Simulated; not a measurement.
# SiNH (singlet): from Hartree-Fock to the top rungs at distance Si1–H3 = 4.977 Å, 6-31G, part 2 of 2

Gaussian basis; 6-31G, core rule «outside noble gas», up to 6 orbitals frozen. Earlier steps stand in the parts before.

## 11. CASSCF and MRCISD+Q, 2 electrons in 2 orbitals

in.yaml

```yaml
crystal:
  periodic: [false, false, false]
  atoms:
    - {symbol: Si, position_ang: [0.000000, 0.000000, -1.140022]}
    - {symbol: N, position_ang: [0.000000, 0.000000, -2.696957]}
    - {symbol: H, position_ang: [0.000000, 0.000000, 3.836978]}
basis:
  gaussian: {orbitals: 6-31G}
correlation: {method: fic_mrcisd_q, electrons: outside_noble_gas, active_space: {window: {electrons: 2, orbitals: 2}}}
```

Launch:

```
$ dft run in.yaml --threads 1 --pin off --events-out ev --progress --plain --max-ram 2393MiB
```

Log (excerpt; [...] marks lines left out):

```text
Functional definition: HF
  name "HF"
  cite "Fock, Z. Phys. 61, 126 (1930) doi:10.1007/BF01340294"
  parent pbe
[...]
305 factors; integrals over basis functions are off by at most 2.2e-4 eV
[...]
mean field -9346.10221332 eV, -343.4629213237 hartree, gradient 4.6e-6 eV, S^2 0.000000; 15 other end points of the search recorded, 0 dependent functions left out; unrestricted orbitals would lower it
reference -9345.92207784 eV, -343.4563014673 hartree; 11, 11 occupied and 13, 13 virtual orbitals, 305 factors
state -9352.00158940 eV, -343.6797193961 hartree
contracted CI cycle   1: correlation 0.00000000 eV, 0.0000000000 hartree, residual 1.54e1 eV
contracted CI cycle   2: correlation -3.77091803 eV, -0.1385786816 hartree, residual 3.35e0 eV
contracted CI cycle   3: correlation -4.09085972 eV, -0.1503363219 hartree, residual 1.49e0 eV
[...]
contracted CI cycle   6: correlation -4.19111958 eV, -0.1540208038 hartree, residual 3.13e-1 eV
contracted CI cycle   7: correlation -4.19484559 eV, -0.1541577320 hartree, residual 1.63e-1 eV
contracted CI cycle   8: correlation -4.19579490 eV, -0.1541926187 hartree, residual 6.51e-2 eV
contracted CI cycle   9: correlation -4.19596494 eV, -0.1541988672 hartree, residual 3.57e-2 eV
contracted CI cycle  10: correlation -4.19601655 eV, -0.1542007642 hartree, residual 2.15e-2 eV
contracted CI cycle  11: correlation -4.19603153 eV, -0.1542013144 hartree, residual 9.09e-3 eV
contracted CI cycle  12: correlation -4.19603372 eV, -0.1542013952 hartree, residual 3.55e-3 eV
contracted CI cycle  13: correlation -4.19603407 eV, -0.1542014078 hartree, residual 1.69e-3 eV
contracted CI cycle  14: correlation -4.19603415 eV, -0.1542014108 hartree, residual 8.06e-4 eV
state -9352.00158940 eV, -343.6797193961 hartree; corrected -9356.84022003 eV, -343.8575357921 hartree
Total energy: -9356.84022003 eV, -343.8575357921 hartree
```

Wall time 1.5 s (1 thread of Arm Neoverse V1, shared host).

From the report: 4 determinants; active occupations 1.01, 0.99.

## 12. CASSCF and NEVPT2, 2 electrons in 2 orbitals

in.yaml: that of step 11 with these lines changed.

```diff
@@ -8,2 +8,2 @@
   gaussian: {orbitals: 6-31G}
-correlation: {method: fic_mrcisd_q, electrons: outside_noble_gas, active_space: {window: {electrons: 2, orbitals: 2}}}
+correlation: {method: sc_nevpt2, electrons: outside_noble_gas, active_space: {window: {electrons: 2, orbitals: 2}}}
```

Launched as before.

Log (excerpt; [...] marks lines left out):

```text
Functional definition: HF
  name "HF"
  cite "Fock, Z. Phys. 61, 126 (1930) doi:10.1007/BF01340294"
  parent pbe
[...]
305 factors; integrals over basis functions are off by at most 2.2e-4 eV
[...]
mean field -9346.10221332 eV, -343.4629213237 hartree, gradient 4.6e-6 eV, S^2 0.000000; 15 other end points of the search recorded, 0 dependent functions left out; unrestricted orbitals would lower it
reference -9345.92207784 eV, -343.4563014673 hartree; 11, 11 occupied and 13, 13 virtual orbitals, 305 factors
state -9352.00158940 eV, -343.6797193961 hartree
state -9352.00158940 eV, -343.6797193961 hartree; corrected -9356.16834329 eV, -343.8328447772 hartree
Total energy: -9356.16834329 eV, -343.8328447772 hartree
```

It took 1.5 s on 1 thread of Arm Neoverse V1, shared host.

From the report: 4 determinants; active occupations 1.01, 0.99.

## 13. CASSCF and MRCISD+Q, 10 electrons in 9 orbitals

in.yaml: that of step 12 with these lines changed.

```diff
@@ -8,2 +8,2 @@
   gaussian: {orbitals: 6-31G}
-correlation: {method: sc_nevpt2, electrons: outside_noble_gas, active_space: {window: {electrons: 2, orbitals: 2}}}
+correlation: {method: fic_mrcisd_q, electrons: outside_noble_gas, active_space: {window: {electrons: 10, orbitals: 9}, shells: [{species: H, l: s, shell: 1}, {species: "N", l: s, shell: 2}, {species: "N", l: p, shell: 2}, {species: Si, l: s, shell: 3}, {species: Si, l: p, shell: 3}]}}
```

Launched as before.

Log (excerpt; [...] marks lines left out):

```text
Functional definition: HF
  name "HF"
  cite "Fock, Z. Phys. 61, 126 (1930) doi:10.1007/BF01340294"
  parent pbe
[...]
497 factors; integrals over basis functions are off by at most 4.5e-8 eV
[...]
mean field -9346.10231737 eV, -343.4629251478 hartree, gradient 6.6e-6 eV, S^2 0.000000; 16 other end points of the search recorded, 0 dependent functions left out; unrestricted orbitals would lower it
reference -9346.10231737 eV, -343.4629251478 hartree; 11, 11 occupied and 13, 13 virtual orbitals, 497 factors
state -9355.69460733 eV, -343.8154353016 hartree
contracted CI cycle   1: correlation 0.00000000 eV, 0.0000000000 hartree, residual 9.39e0 eV
contracted CI cycle   2: correlation -1.38484270 eV, -0.0508920306 hartree, residual 2.04e0 eV
contracted CI cycle   3: correlation -1.44816888 eV, -0.0532192246 hartree, residual 5.01e-1 eV
contracted CI cycle   4: correlation -1.45204313 eV, -0.0533616009 hartree, residual 1.19e-1 eV
contracted CI cycle   5: correlation -1.45226588 eV, -0.0533697867 hartree, residual 2.85e-2 eV
contracted CI cycle   6: correlation -1.45227810 eV, -0.0533702357 hartree, residual 8.12e-3 eV
contracted CI cycle   7: correlation -1.45227907 eV, -0.0533702713 hartree, residual 2.11e-3 eV
contracted CI cycle   8: correlation -1.45227914 eV, -0.0533702740 hartree, residual 5.72e-4 eV
state -9355.69460733 eV, -343.8154353016 hartree; corrected -9357.18888391 eV, -343.8703489533 hartree
Total energy: -9357.18888391 eV, -343.8703489533 hartree
Checks for a lower state left out: starts, orbital_swaps
```

Run time: 4.9 s. Hardware: 1 thread of Arm Neoverse V1, shared host; peak memory 0.32 GiB.

From the report: 4,076 determinants; active occupations 1.99, 1.94, 1.91, 1.91, 1.04, 0.99, 0.10, 0.10, 0.03.

## 14. CASSCF and NEVPT2, 10 electrons in 9 orbitals

in.yaml

```yaml
crystal:
  periodic: [false, false, false]
  atoms:
    - {symbol: Si, position_ang: [0.000000, 0.000000, -1.140022]}
    - {symbol: N, position_ang: [0.000000, 0.000000, -2.696957]}
    - {symbol: H, position_ang: [0.000000, 0.000000, 3.836978]}
basis:
  gaussian: {orbitals: 6-31G}
correlation: {method: sc_nevpt2, electrons: outside_noble_gas, active_space: {window: {electrons: 10, orbitals: 9}, shells: [{species: H, l: s, shell: 1}, {species: "N", l: s, shell: 2}, {species: "N", l: p, shell: 2}, {species: Si, l: s, shell: 3}, {species: Si, l: p, shell: 3}]}}
```

Same command.

Log (excerpt; [...] marks lines left out):

```text
Functional definition: HF
  name "HF"
  cite "Fock, Z. Phys. 61, 126 (1930) doi:10.1007/BF01340294"
  parent pbe
[...]
497 factors; integrals over basis functions are off by at most 4.5e-8 eV
[...]
mean field -9346.10231737 eV, -343.4629251478 hartree, gradient 6.6e-6 eV, S^2 0.000000; 16 other end points of the search recorded, 0 dependent functions left out; unrestricted orbitals would lower it
reference -9346.10231737 eV, -343.4629251478 hartree; 11, 11 occupied and 13, 13 virtual orbitals, 497 factors
state -9355.69460733 eV, -343.8154353016 hartree
state -9355.69460733 eV, -343.8154353016 hartree; corrected -9356.83027185 eV, -343.8571702030 hartree
Total energy: -9356.83027185 eV, -343.8571702030 hartree
Checks for a lower state left out: starts, orbital_swaps
```

It took 3.4 s on 1 thread of Arm Neoverse V1, shared host.

From the report: 4,076 determinants; active occupations 1.99, 1.94, 1.91, 1.91, 1.04, 0.99, 0.10, 0.10, 0.03.

## 15. Full CI

in.yaml

```yaml
crystal:
  periodic: [false, false, false]
  atoms:
    - {symbol: Si, position_ang: [0.000000, 0.000000, -1.140022]}
    - {symbol: N, position_ang: [0.000000, 0.000000, -2.696957]}
    - {symbol: H, position_ang: [0.000000, 0.000000, 3.836978]}
basis:
  gaussian: {orbitals: 6-31G}
correlation: {method: fci, electrons: outside_noble_gas}
```

Same command.

Log (excerpt; [...] marks lines left out):

```text
Functional definition: HF
  name "HF"
  cite "Fock, Z. Phys. 61, 126 (1930) doi:10.1007/BF01340294"
  parent pbe
[...]
497 factors; integrals over basis functions are off by at most 4.5e-8 eV
[...]
mean field -9346.10231737 eV, -343.4629251478 hartree, gradient 6.6e-6 eV, S^2 0.000000; 16 other end points of the search recorded, 0 dependent functions left out; unrestricted orbitals would lower it
[...]
determinant -9345.92217839 eV, -343.4563051622 hartree, with singles and doubles -9355.00975804 eV, -343.7902675544 hartree
determinant -9345.67262480 eV, -343.4471342371 hartree, with singles and doubles -9354.90748653 eV, -343.7865091460 hartree
determinant -9345.92217839 eV, -343.4563051622 hartree, with singles and doubles -9356.17579491 eV, -343.8331186192 hartree
determinant -9345.67262480 eV, -343.4471342371 hartree, with singles and doubles -9356.16612300 eV, -343.8327631832 hartree
unrestricted determinant -9352.48093985 eV, -343.6973352004 hartree, S^2 1.5274
6 core orbitals not correlated: weight in the atoms' cores, before any rotation towards them, 1.000 or more for the frozen orbitals, at most 0.000 for the correlated occupied ones
reference -9345.92217839 eV, -343.4563051622 hartree; 5, 5 occupied and 13, 13 virtual orbitals, 497 factors
state -9357.21922047 eV, -343.8714638012 hartree
Total energy: -9357.21922047 eV, -343.8714638012 hartree
```

It took 2.6 min on 1 thread of Arm Neoverse V1, shared host; peak memory 1.2 GiB.

From the report: 18,367,552 determinants, symmetry A1.

## 16. Natural occupations

Natural occupations of the FCI state about the gap (report; correlated orbitals 1 to 10): 1.981, 1.911, 1.891, 1.891, 1.039, 0.992, 0.111, 0.111, 0.029, 0.011. The count of effectively unpaired electrons, Σ n²(2 − n)², is 2.20; a single determinant of this spin has 0.

## 17. Misses and costs

The yardstick is full CI for this spin, exact in this basis with these frozen cores. Rows without a time come out of other runs: HF, MP2 and CCSD of CCSD(T), CCSDT of CCSDT(Q), CASSCF and MRCISD of the multireference runs.

Differences are taken before rounding.

| method | energy from the lowest RHF (meV) | from FCI (meV) | time |
| --- | --- | --- | --- |
| UHF | -6378.6 | +4738.4 |  |
| RMP2 | -11873.1 | -756.1 |  |
| UMP2 | -9824.2 | +1292.8 |  |
| CISD | -7878.8 | +3238.2 | 0.66 s |
| RCCSD | -10073.5 | +1043.5 |  |
| UCCSD | -10789.8 | +327.3 |  |
| RCCSD(T) | -12089.8 | -972.8 | 1.6 s |
| UCCSD(T) | -10973.1 | +143.9 | 2.8 s |
| BCCD(T) | -11990.1 | -873.1 | 1.7 s |
| RCCSDT | -11009.0 | +108.1 |  |
| UCCSDT | -11060.7 | +56.3 |  |
| CISDTQ | -10788.2 | +328.8 | 4.4 s |
| RCCSDT(Q) | -11184.4 | -67.4 | 3 s |
| UCCSDT(Q) | -11115.1 | +1.9 | 7 s |
| RCCSDTQ | -11089.0 | +28.0 | 20 s |
| CASSCF pair | -5899.4 | +5217.6 |  |
| NEVPT2 pair | -10066.1 | +1050.9 | 1.5 s |
| MRCISD pair | -10095.4 | +1021.6 |  |
| MRCISD+Q pair | -10738.0 | +379.0 | 1.5 s |
| CASSCF valence | -9592.4 | +1524.6 |  |
| NEVPT2 valence | -10728.1 | +388.9 | 3.4 s |
| MRCISD valence | -11044.7 | +72.3 |  |
| MRCISD+Q valence | -11086.7 | +30.3 | 4.9 s |
| FCI | -11117.0 | 0 | 2.6 min |

Among the levels timed on like hardware and quicker than the yardstick, those that no quicker one beats, quickest first: CISD (0.66 s, +3238.2 meV); NEVPT2 pair (1.5 s, +1050.9 meV); MRCISD+Q pair (1.5 s, +379.0 meV); UCCSD(T) (2.8 s, +143.9 meV); RCCSDT(Q) (3 s, -67.4 meV); MRCISD+Q valence (4.9 s, +30.3 meV); UCCSDT(Q) (7 s, +1.9 meV).

Left out of the table: RHF (another determinant or state than the rows shown).


## 18. What came out

This closing draws on all 2 parts.

```
                         quantity                                 value
         FCI below the RHF energy                           -11.1170 eV
                    RMP2 from FCI                            -756.1 meV
                    UMP2 from FCI                           +1292.8 meV
                   RCCSD from FCI                           +1043.5 meV
                RCCSD(T) from FCI                            -972.8 meV
                UCCSD(T) from FCI                            +143.9 meV
               RCCSDT(Q) from FCI                             -67.4 meV
               UCCSDT(Q) from FCI                              +1.9 meV
             NEVPT2 pair from FCI                           +1050.9 meV
           MRCISD+Q pair from FCI                            +379.0 meV
          NEVPT2 valence from FCI                            +388.9 meV
levels within 1 kcal/mol (43 meV)  UCCSDT(Q), RCCSDTQ, MRCISD+Q valence
                    T1 diagnostic                                 0.061
   effectively unpaired electrons                                  2.20
```

**Reading.** RCCSD(T) lands -972.8 meV from the yardstick (8.8 % of the correlation energy). CCSD(T) misses by -972.8 meV on the restricted determinant and by +143.9 meV on the unrestricted one; the two need not hold the same state or core. RMP2, RCCSD(T), BCCD(T), RCCSDT(Q) fall below full CI, which methods that aren't variational can do. The occupations show strong static correlation (2.2 unpaired electrons where one determinant has 0). Of the multireference levels listed MRCISD+Q valence comes nearest in total energy (+30.3 meV), which doesn't show that its space is the better one. These misses are within one basis, not against nature.

For cost: UCCSDT(Q) gets within 1.9 meV in 7 s, where FCI took 2.6 min; the quickest level in the cost chart, CISD, takes 0.66 s and misses by 3238.2 meV.
